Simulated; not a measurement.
**CH₃+ (singlet): correlated methods under varied settings at distance C1–H4 = 3.711 Å**

What do other methods and options give for CH₃+ (singlet) at this geometry, and how long do they take?

Computed with an electronic-structure code, Gaussian basis. Level: the settings change from run to run.

13 further runs of the same task are left out: 6 that didn't finish, 7 set aside as unsound or not needed.

## 1. What is computed

The geometry derives from a PBE0/def2-TZVP stationary point (not a proven minimum). One bond is set to the value named and the two fragments are kept rigid.

4 atoms, charge 1, spin multiplicity 1.

Atoms are counted from 1 here; the program's logs count them from 0.

Bond lengths: C1–H2 1.093 Å, C1–H3 1.093 Å. Angles: H2–C1–H3 120.0°.

## 2. HF/STO-3G

in.yaml reads:

```yaml
crystal:
  periodic: [false, false, false]
  atoms:
    - {symbol: C, position_ang: [0.085810, 0.153089, -0.000487]}
    - {symbol: H, position_ang: [1.178962, 0.166986, -0.000721]}
    - {symbol: H, position_ang: [-0.472802, 1.092833, -0.003290]}
    - {symbol: H, position_ang: [-1.728683, -3.084044, 0.009818]}
basis:
  gaussian: {orbitals: STO-3G}
total_charge: 1
magnetization: {spin_polarized: true, initial_magnetization: 0}
hamiltonian: {xc: hf}
output: {orbitals: {seedname: orbitals}}
```

Started as:

```bash
dft run in.yaml --threads 1 --pin off --events-out ev --progress --plain --max-ram 2393MiB
```

Standard output:

```text
Functional definition: HF
  name "HF"
  cite "Fock, Z. Phys. 61, 126 (1930) doi:10.1007/BF01340294"
  parent pbe
  exchange = exact_x
  correlation = 0
95 factors; integrals over basis functions are off by at most 1.0e-5 eV
mean field evaluation 1: about -1043.9783 eV, gradient 6.4e0 eV
mean field evaluation 2: about -1043.9830 eV, gradient 6.4e0 eV
mean field evaluation 4: about -1044.2548 eV, gradient 4.4e0 eV
mean field evaluation 8: about -1044.9430 eV, gradient 3.9e0 eV
mean field evaluation 16: about -1045.9236 eV, gradient 4.4e0 eV
mean field evaluation 32: about -1049.7678 eV, gradient 1.1e0 eV
mean field -1049.78232759 eV, -38.5787889709 hartree, gradient 3.0e-5 eV, S^2 1.001272; 3 other end points of the search recorded, 0 dependent functions left out
reference -1049.78232759 eV, -38.5787889709 hartree; 4, 4 occupied and 4, 4 virtual orbitals, 95 factors
Total energy: -1049.78232759 eV, -38.5787889709 hartree
```

Wall time 0.06 s (1 thread of Intel Xeon Platinum 8488C, shared host).

From the report: ⟨S²⟩ of the determinant 1.001 (pure singlet: 0.00). The determinant is far from a pure spin state, so its energy mixes those of several spin states (harmless only where they are near-degenerate, as at dissociation).

## 3. CISD/6-31++G**

in.yaml: that of step 2 with these lines changed.

```diff
@@ -8,6 +8,6 @@
 basis:
-  gaussian: {orbitals: STO-3G}
+  gaussian: {orbitals: "6-31++G**"}
 total_charge: 1
-magnetization: {spin_polarized: true, initial_magnetization: 0}
-hamiltonian: {xc: hf}
-output: {orbitals: {seedname: orbitals}}
+correlation: {active_space: {ras: {orbitals: [4, 0, 33], electrons: 8, max_holes: 2, max_particles: 2}, fixed_orbitals: true}}
+accuracy: high
+scf: {lower_state_search: full}
```

Launched as before.

Standard output:

```text
Functional definition: HF
  name "HF"
  cite "Fock, Z. Phys. 61, 126 (1930) doi:10.1007/BF01340294"
  parent pbe
  exchange = exact_x
  correlation = 0
704 factors; integrals over basis functions are off by at most 3.2e-9 eV
mean field evaluation 1: about -1056.7094 eV, gradient 2.6e1 eV
mean field evaluation 2: about -1056.7092 eV, gradient 2.6e1 eV
mean field evaluation 4: about -1058.5042 eV, gradient 9.9e0 eV
mean field evaluation 8: about -1059.3630 eV, gradient 4.6e-1 eV
mean field evaluation 16: about -1059.3624 eV, gradient 4.3e-8 eV
mean field -1059.36242050 eV, -38.9308508917 hartree, gradient 4.3e-8 eV, S^2 0.000000; 0 other end points of the search recorded, 0 dependent functions left out
reference -1059.36242050 eV, -38.9308508917 hartree; 4, 4 occupied and 33, 33 virtual orbitals, 704 factors
state -1064.43676361 eV, -39.1173295616 hartree
Total energy: -1064.43676361 eV, -39.1173295616 hartree
```

Wall time 0.63 s (1 thread of Intel Xeon Platinum 8488C, shared host).

From the report: 7,725 determinants.

## 4. CCSD(T) on RHF/cc-pVDZ

in.yaml reads:

```yaml
crystal:
  periodic: [false, false, false]
  atoms:
    - {symbol: C, position_ang: [0.085810, 0.153089, -0.000487]}
    - {symbol: H, position_ang: [1.178962, 0.166986, -0.000721]}
    - {symbol: H, position_ang: [-0.472802, 1.092833, -0.003290]}
    - {symbol: H, position_ang: [-1.728683, -3.084044, 0.009818]}
basis:
  gaussian: {orbitals: cc-pVDZ}
total_charge: 1
magnetization: {spin_polarized: false}
correlation: {method: ccsd_t, electrons: valence}
```

Launched as before.

Standard output, shortened:

```text
Functional definition: HF
  name "HF"
  cite "Fock, Z. Phys. 61, 126 (1930) doi:10.1007/BF01340294"
  parent pbe
[...]
262 factors; integrals over basis functions are off by at most 1.4e-3 eV
[...]
mean field -1059.32359733 eV, -38.9294241664 hartree, gradient 4.1e-7 eV, S^2 0.000000; 0 other end points of the search recorded, 0 dependent functions left out; unrestricted orbitals would lower it
[...]
unrestricted determinant -1063.03075121 eV, -39.0656595589 hartree, S^2 1.0008
1 core orbitals not correlated: weight in the atoms' cores, before any rotation towards them, 1.000 or more for the frozen orbitals, at most 0.000 for the correlated occupied ones
reference -1059.32359733 eV, -38.9294241664 hartree; 3, 3 occupied and 25, 25 virtual orbitals, 262 factors
second order -4.31295310 eV of doubles, -0.00000000 eV of singles
cycle   1  -4.00175767 eV  change   -7.9e-1 eV  update   1.5e-1
[...]
cycle  21  -5.98654566 eV  change   -2.0e-6 eV  update   1.8e-6
perturbative correction -1.41693624 eV, -0.0520714462 hartree
WARN: the results are in doubt because among natural orbitals full CI differs from the method by +0.813 eV
Total energy: -1066.72707922 eV, -39.2014971077 hartree
In doubt: among natural orbitals full CI differs from the method by +0.813 eV
```

It took 0.33 s on 1 thread of Intel Xeon Platinum 8488C, shared host.

From the report: correlation -7.4035 eV; T1 0.242; largest double amplitude 1.09. The program marks this result as in doubt; its last lines say why.

## 5. MP2 on RHF/aug-cc-pVDZ

in.yaml: that of step 4 with these lines changed.

```diff
@@ -8,5 +8,7 @@
 basis:
-  gaussian: {orbitals: cc-pVDZ}
+  gaussian: {orbitals: aug-cc-pVDZ}
 total_charge: 1
 magnetization: {spin_polarized: false}
-correlation: {method: ccsd_t, electrons: valence}
+correlation: {method: mp2, electrons: outside_noble_gas}
+scf: {lower_state_search: full}
+output: {forces: true}
```

Launched as before.

Standard output, shortened:

```text
Functional definition: HF
  name "HF"
  cite "Fock, Z. Phys. 61, 126 (1930) doi:10.1007/BF01340294"
  parent pbe
[...]
491 factors; integrals over basis functions are off by at most 8.9e-4 eV
[...]
mean field -1059.42234286 eV, -38.9330529979 hartree, gradient 2.4e-6 eV, S^2 0.000000; 0 other end points of the search recorded, 0 dependent functions left out; unrestricted orbitals would lower it
[...]
unrestricted determinant -1063.06291954 eV, -39.0668417233 hartree, S^2 1.0009
1 core orbitals not correlated: weight in the atoms' cores, before any rotation towards them, 1.000 or more for the frozen orbitals, at most 0.000 for the correlated occupied ones
reference -1059.42234286 eV, -38.9330529979 hartree; 3, 3 occupied and 46, 46 virtual orbitals, 491 factors
second order -4.32543783 eV of doubles, -0.00000000 eV of singles
[...]
Total energy: -1063.74778069 eV, -39.0920099062 hartree
Atom 0 at     0.085810     0.153089    -0.000487 Å, force     0.088808     0.158438    -0.000504 eV/Å
Atom 1 at     1.178962     0.166986    -0.000721 Å, force     0.648854    -0.661276     0.001927 eV/Å
Atom 2 at    -0.472802     1.092833    -0.003290 Å, force    -0.902702     0.208402    -0.000486 eV/Å
Atom 3 at    -1.728683    -3.084044     0.009818 Å, force     0.165039     0.294436    -0.000937 eV/Å
Dipole moment:     0.003113     0.005554    -0.000018 e Å
```

Wall time 0.33 s (1 thread of Intel Xeon Platinum 8488C, shared host).

## 6. CCSD on RHF/def2-SVP

in.yaml: that of step 5 with these lines changed.

```diff
@@ -8,7 +8,7 @@
 basis:
-  gaussian: {orbitals: aug-cc-pVDZ}
+  gaussian: {orbitals: def2-SVP}
 total_charge: 1
 magnetization: {spin_polarized: false}
-correlation: {method: mp2, electrons: outside_noble_gas}
-scf: {lower_state_search: full}
+hamiltonian: {pseudopotentials: {relativity: none}}
+correlation: {method: ccsd, electrons: outside_noble_gas}
 output: {forces: true}
```

The command is unchanged.

Standard output, shortened:

```text
Functional definition: HF
  name "HF"
  cite "Fock, Z. Phys. 61, 126 (1930) doi:10.1007/BF01340294"
  parent pbe
[...]
306 factors; integrals over basis functions are off by at most 4.5e-4 eV
[...]
mean field -1058.37865236 eV, -38.8946980794 hartree, gradient 1.5e-6 eV, S^2 0.000000; 0 other end points of the search recorded, 0 dependent functions left out; unrestricted orbitals would lower it
[...]
unrestricted determinant -1062.06101263 eV, -39.0300223235 hartree, S^2 1.0004
1 core orbitals not correlated: weight in the atoms' cores, before any rotation towards them, 1.000 or more for the frozen orbitals, at most 0.000 for the correlated occupied ones
reference -1058.37865236 eV, -38.8946980794 hartree; 3, 3 occupied and 25, 25 virtual orbitals, 306 factors
second order -4.26845421 eV of doubles, -0.00000000 eV of singles
cycle   1  -3.97134988 eV  change   -7.5e-1 eV  update   1.5e-1
[...]
cycle  26  -5.97369248 eV  change   -1.9e-7 eV  update   8.5e-7
WARN: the results are in doubt because among natural orbitals full CI differs from the method by -0.152 eV
[...]
Total energy: -1064.35234484 eV, -39.1142272290 hartree
Atom 0 at     0.085810     0.153089    -0.000487 Å, force     0.433602     0.773564    -0.002463 eV/Å
Atom 1 at     1.178962     0.166986    -0.000721 Å, force     0.486405    -0.854306     0.002551 eV/Å
Atom 2 at    -0.472802     1.092833    -0.003290 Å, force    -0.982588    -0.030906     0.000267 eV/Å
Atom 3 at    -1.728683    -3.084044     0.009818 Å, force     0.062582     0.111648    -0.000355 eV/Å
Dipole moment:     0.251604     0.448872    -0.001429 e Å
In doubt: among natural orbitals full CI differs from the method by -0.152 eV
```

It took 0.51 s on 1 thread of Intel Xeon Platinum 8488C, shared host.

From the report: correlation -5.9737 eV; T1 0.246; largest double amplitude 1.10. Mind the lines of doubt at the end of the log.

## 7. CCSDT on RHF/cc-pVDZ

in.yaml: that of step 6 with these lines changed.

```diff
@@ -8,7 +8,7 @@
 basis:
-  gaussian: {orbitals: def2-SVP}
+  gaussian: {orbitals: cc-pVDZ}
 total_charge: 1
 magnetization: {spin_polarized: false}
-hamiltonian: {pseudopotentials: {relativity: none}}
-correlation: {method: ccsd, electrons: outside_noble_gas}
+correlation: {method: ccsdt, electrons: valence}
+scf: {lower_state_search: full}
 output: {forces: true}
```

Same command.

Standard output, shortened:

```text
Functional definition: HF
  name "HF"
  cite "Fock, Z. Phys. 61, 126 (1930) doi:10.1007/BF01340294"
  parent pbe
[...]
482 factors; integrals over basis functions are off by at most 1.8e-7 eV
[...]
mean field -1059.32359756 eV, -38.9294241751 hartree, gradient 4.2e-7 eV, S^2 0.000000; 0 other end points of the search recorded, 0 dependent functions left out; unrestricted orbitals would lower it
[...]
unrestricted determinant -1063.03076078 eV, -39.0656599107 hartree, S^2 1.0008
1 core orbitals not correlated: weight in the atoms' cores, before any rotation towards them, 1.000 or more for the frozen orbitals, at most 0.000 for the correlated occupied ones
reference -1059.32359756 eV, -38.9294241751 hartree; 3, 3 occupied and 25, 25 virtual orbitals, 482 factors
second order -4.31297651 eV of doubles, -0.00000000 eV of singles
cycle   1  -4.00176035 eV  change   -7.9e-1 eV  update   1.5e-1
[...]
cycle  29  -6.36917884 eV  change    6.6e-8 eV  update   5.0e-8
WARN: these amplitudes may be one of several solutions (largest doubles amplitude 1.26, level shift 5.59 eV)
[...]
Total energy: -1065.69277640 eV, -39.1634871804 hartree
Atom 0 at     0.085810     0.153089    -0.000487 Å, force     0.314492     0.561068    -0.001786 eV/Å
Atom 1 at     1.178962     0.166986    -0.000721 Å, force     0.808775    -0.857921     0.002506 eV/Å
Atom 2 at    -0.472802     1.092833    -0.003290 Å, force    -1.153903     0.242198    -0.000546 eV/Å
Atom 3 at    -1.728683    -3.084044     0.009818 Å, force     0.030635     0.054655    -0.000174 eV/Å
Dipole moment:     0.263205     0.469569    -0.001495 e Å
```

It took 2.6 s on 1 thread of Intel Xeon Platinum 8488C, shared host.

From the report: correlation -6.3692 eV; T1 0.269; largest double amplitude 1.26. The report flags that the cluster equations may have other roots.

## 8. MP2 on RHF/6-31++G**

in.yaml: that of step 7 with these lines changed.

```diff
@@ -8,7 +8,6 @@
 basis:
-  gaussian: {orbitals: cc-pVDZ}
+  gaussian: {orbitals: "6-31++G**"}
 total_charge: 1
 magnetization: {spin_polarized: false}
-correlation: {method: ccsdt, electrons: valence}
-scf: {lower_state_search: full}
+correlation: {method: mp2, electrons: outside_noble_gas}
 output: {forces: true}
```

Same command.

Standard output, shortened:

```text
Functional definition: HF
  name "HF"
  cite "Fock, Z. Phys. 61, 126 (1930) doi:10.1007/BF01340294"
  parent pbe
[...]
340 factors; integrals over basis functions are off by at most 7.5e-4 eV
[...]
mean field -1059.36245006 eV, -38.9308519782 hartree, gradient 4.7e-6 eV, S^2 0.000000; 0 other end points of the search recorded, 0 dependent functions left out; unrestricted orbitals would lower it
[...]
unrestricted determinant -1063.01045173 eV, -39.0649135669 hartree, S^2 1.0001
1 core orbitals not correlated: weight in the atoms' cores, before any rotation towards them, 1.000 or more for the frozen orbitals, at most 0.000 for the correlated occupied ones
reference -1059.36245006 eV, -38.9308519782 hartree; 3, 3 occupied and 33, 33 virtual orbitals, 340 factors
second order -4.31328708 eV of doubles, -0.00000000 eV of singles
[...]
Total energy: -1063.67573715 eV, -39.0893623549 hartree
Atom 0 at     0.085810     0.153089    -0.000487 Å, force     0.390311     0.696332    -0.002217 eV/Å
Atom 1 at     1.178962     0.166986    -0.000721 Å, force     0.088454    -0.694820     0.002129 eV/Å
Atom 2 at    -0.472802     1.092833    -0.003290 Å, force    -0.638868    -0.287141     0.000997 eV/Å
Atom 3 at    -1.728683    -3.084044     0.009818 Å, force     0.160102     0.285629    -0.000909 eV/Å
Dipole moment:     0.043976     0.078456    -0.000250 e Å
```

It took 0.18 s on 1 thread of Intel Xeon Platinum 8488C, shared host.

## 9. NEVPT2(4,4)/cc-pVDZ

in.yaml: that of step 8 with these lines changed.

```diff
@@ -8,6 +8,5 @@
 basis:
-  gaussian: {orbitals: "6-31++G**"}
+  gaussian: {orbitals: cc-pVDZ}
 total_charge: 1
-magnetization: {spin_polarized: false}
-correlation: {method: mp2, electrons: outside_noble_gas}
-output: {forces: true}
+correlation: {method: sc_nevpt2, electrons: outside_noble_gas, active_space: {window: {electrons: 4, orbitals: 4}}}
+accuracy: high
```

The command is unchanged.

Standard output:

```text
Functional definition: HF
  name "HF"
  cite "Fock, Z. Phys. 61, 126 (1930) doi:10.1007/BF01340294"
  parent pbe
  exchange = exact_x
  correlation = 0
537 factors; integrals over basis functions are off by at most 6.9e-9 eV
mean field evaluation 1: about -1057.1060 eV, gradient 2.2e1 eV
mean field evaluation 2: about -1057.1054 eV, gradient 2.2e1 eV
mean field evaluation 4: about -1058.5883 eV, gradient 8.3e0 eV
mean field evaluation 8: about -1059.3233 eV, gradient 3.9e-1 eV
mean field -1059.32359757 eV, -38.9294241754 hartree, gradient 1.9e-8 eV, S^2 0.000000; 0 other end points of the search recorded, 0 dependent functions left out; unrestricted orbitals would lower it
reference -1059.32359757 eV, -38.9294241754 hartree; 4, 4 occupied and 25, 25 virtual orbitals, 537 factors
state -1063.42308419 eV, -39.0800775300 hartree
state -1063.42308419 eV, -39.0800775300 hartree; corrected -1065.10841346 eV, -39.1420122381 hartree
Total energy: -1065.10841346 eV, -39.1420122381 hartree
```

Wall time 0.39 s (1 thread of Intel Xeon Platinum 8488C, shared host).

From the report: 36 determinants; active occupations 1.98, 1.12, 0.88, 0.02.

## 10. BCCD on UHF/cc-pVDZ

in.yaml: that of step 9 with these lines changed.

```diff
@@ -10,3 +10,3 @@
 total_charge: 1
-correlation: {method: sc_nevpt2, electrons: outside_noble_gas, active_space: {window: {electrons: 4, orbitals: 4}}}
-accuracy: high
+magnetization: {spin_polarized: true, initial_magnetization: 0}
+correlation: {method: bccd, electrons: outside_noble_gas}
```

The command is unchanged.

Standard output, shortened:

```text
Functional definition: HF
  name "HF"
  cite "Fock, Z. Phys. 61, 126 (1930) doi:10.1007/BF01340294"
  parent pbe
[...]
262 factors; integrals over basis functions are off by at most 1.4e-3 eV
[...]
mean field -1063.03075121 eV, -39.0656595589 hartree, gradient 1.1e-6 eV, S^2 1.000779; 10 other end points of the search recorded, 0 dependent functions left out
determinant -1063.03075121 eV, -39.0656595589 hartree, with singles and doubles -1065.65649979 eV, -39.1621540393 hartree
determinant -1061.26772215 eV, -39.0008694358 hartree, with singles and doubles -1064.03368119 eV, -39.1025165559 hartree
determinant -1059.32359733 eV, -38.9294241664 hartree, with singles and doubles -1064.38139578 eV, -39.1152948314 hartree
1 core orbitals not correlated: weight in the atoms' cores, before any rotation towards them, 1.000 or more for the frozen orbitals, at most 0.000 for the correlated occupied ones
reference -1063.03075121 eV, -39.0656595589 hartree; 3, 3 occupied and 25, 25 virtual orbitals, 262 factors
second order -2.04711304 eV of doubles, -0.00000000 eV of singles
cycle   1  -2.61159831 eV  change   -1.4e-1 eV  update   1.2e-2
[...]
cycle  13  -2.61790123 eV  change   -2.4e-6 eV  update   2.3e-6
Total energy: -1065.64865244 eV, -39.1618656547 hartree
```

Wall time 0.81 s (1 thread of Intel Xeon Platinum 8488C, shared host).

From the report: ⟨S²⟩ of the determinant 1.001 (pure singlet: 0.00); correlation -2.6179 eV; largest double amplitude 0.07. The determinant is far from a pure spin state, so its energy mixes those of several spin states (harmless only where they are near-degenerate, as at dissociation).

## 11. All runs side by side

Where basis and cores are those of an earlier FCI/cc-pVDZ run (-1065.7071 eV), and the state is the same kind, the miss against it is given. † marks a result that the program doubts.

```csv
level,correlated,functions,energy (eV),from FCI (meV),time
HF/STO-3G,,8,-1049.7823,,0.06 s
CISD/6-31++G**,all,37,-1064.4368,,0.63 s
CCSD(T) on RHF/cc-pVDZ †,valence,29,-1066.7271,-1020.0,0.33 s
MP2 on RHF/aug-cc-pVDZ,outside noble gas,50,-1063.7478,,0.33 s
CCSD on RHF/def2-SVP †,outside noble gas,29,-1064.3523,,0.51 s
CCSDT on RHF/cc-pVDZ †,valence,29,-1065.6928,14.3,2.6 s
MP2 on RHF/6-31++G**,outside noble gas,37,-1063.6757,,0.18 s
"NEVPT2(4,4)/cc-pVDZ",outside noble gas,29,-1065.1084,598.7,0.39 s
BCCD on UHF/cc-pVDZ,outside noble gas,29,-1065.6487,58.5,0.81 s
```

## 12. Outcome

| quantity | value |
| --- | --- |
| runs | 9 |
| quickest | HF/STO-3G, 0.06 s |
| slowest | CCSDT on RHF/cc-pVDZ †, 2.6 s |

What this shows: Total energies in different bases, with other cores or another treatment of relativity can't be set against each other. CCSDT on RHF/cc-pVDZ † took 43 times as long as HF/STO-3G; the jobs differ in more than the method. Among the correlated runs with a miss given, it spans -1020 to +599 meV.
